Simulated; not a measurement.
Zinc-blende AlSb was calculated with LDA (plane waves, PAW).

Numerical settings: plane-wave cutoff 520 eV, 10×10×10 k mesh, scalar-relativistic PAW data made under PBE.

Computed at the level's own relaxed cell.

Elastic tensor (GPa, Voigt notation, ions relaxed):

```
   84.3    42.5    42.5     0.0     0.0     0.0
   42.5    84.3    42.5     0.0     0.0     0.0
   42.5    42.5    84.3     0.0     0.0     0.0
    0.0     0.0     0.0    38.7     0.0     0.0
    0.0     0.0     0.0     0.0    38.7     0.0
    0.0     0.0     0.0     0.0     0.0    38.7
```

Worked from these constants: the tetragonal shear constant is C′ = (C11 − C12)/2 = 20.9 GPa against C44 = 38.7 GPa, so the tetragonal shear is the softer. The Zener ratio C44/C′ is 1.85 (1 for an isotropic solid), and the Cauchy pressure C12 − C44 is 3.8 GPa. With C11 + 2C12 = 169.3 GPa all three Born conditions hold; they don't test modes at the zone boundary.

Measured, for comparison: elastic constant C11 87.7 GPa, elastic constant C12 43.4 GPa, elastic constant C44 40.8 GPa (temperature not stated, not corrected to a static lattice; as tabulated in Oses et al. (2018), arXiv:1811.08464). Computed less measured: elastic constant C11 -3.9 %, elastic constant C12 -2.1 %, elastic constant C44 -5 %.

Static lattice: no zero-point or thermal effects.
